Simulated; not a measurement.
## Property card for K$_{2}$S

K2S:
```yaml
crystal:
  lattice:
    - [0.00000, 3.66795, 3.66795]
    - [3.66795, 0.00000, 3.66795]
    - [3.66795, 3.66795, 0.00000]
  atoms:
    - { symbol: K, position: [0.75000, 0.75000, 0.75000] }
    - { symbol: K, position: [0.25000, 0.25000, 0.25000] }
    - { symbol: S, position: [0.00000, 0.00000, 0.00000] }
```

Space group Fm-3m (No. 225), anti-fluorite; conventional cell a = 7.336 Å, b = 7.336 Å, c = 7.336 Å, α = 90.00°, β = 90.00°, γ = 90.00°.

Method: DFT-PBEsol with PAW potentials. The cell and atoms are relaxed at this level. Other levels are named where they apply.

Cell and energy:

- Volume per atom = 32.90 Å³
- Density = 1.86 g/cm³
- Formation energy from the elements (no fitted shifts) = -104 kJ/mol of atoms

Electronic structure:

Band gap: 2.35 eV (indirect)
Valence-band maximum: at X
Conduction-band minimum: at Γ
Smallest direct gap on the standard path: 2.58 eV
Electron effective mass: 0.35 mₑ (isotropic)
HSE06 gap on the PBEsol cell: 3.39 eV

Mechanics:

- Bulk modulus (Birch–Murnaghan fit) = 20.0 GPa
- Pressure derivative B′ = 4.4
- Elastic constants (relaxed ions, GPa) = C11 = 36.1, C12 = 12.0, C44 = 9.0
- Mechanical stability = stable (all eigenvalues of C positive)
- Hill bulk and shear moduli = 20.0 and 10.1 GPa
- Young's modulus = 25.9 GPa
- Poisson's ratio = 0.28
- Debye temperature from the elastic constants = 241 K

Dielectric response:

- Electronic dielectric constant ε∞ (DFPT): 3.16
- Born charges (a third of the trace): K +0.97, S -1.93 e

Charges:

Bader charges: K +0.75, S -1.50 e

Measured values beside these (the calculation is for a static lattice, so differences also hold thermal and zero-point effects unless the basis says static lattice):

| quantity | measured | PBEsol | basis and source |
|---|---|---|---|
| a (Å) | 7.391 | 7.336 | temperature not stated; as given in Syrotyuk, Shved, Condensed Matter Physics (2015), arXiv:1510.06546 |
| ΔH_f (eV/atom) | -1.31 | -1.08 | room temperature; 298 K; as given in Yubo Zhang, Daniil A. Kitchaev, Julia Yang et al., npj Computational Materials (2018), doi:10.1038/s41524-018-0065-z |

The cell was relaxed with PBEsol under the symmetry of its start. The references are the lowest solids computed at this level, not always the standard phases.

Potentials: the later of the program's two PAW sets.
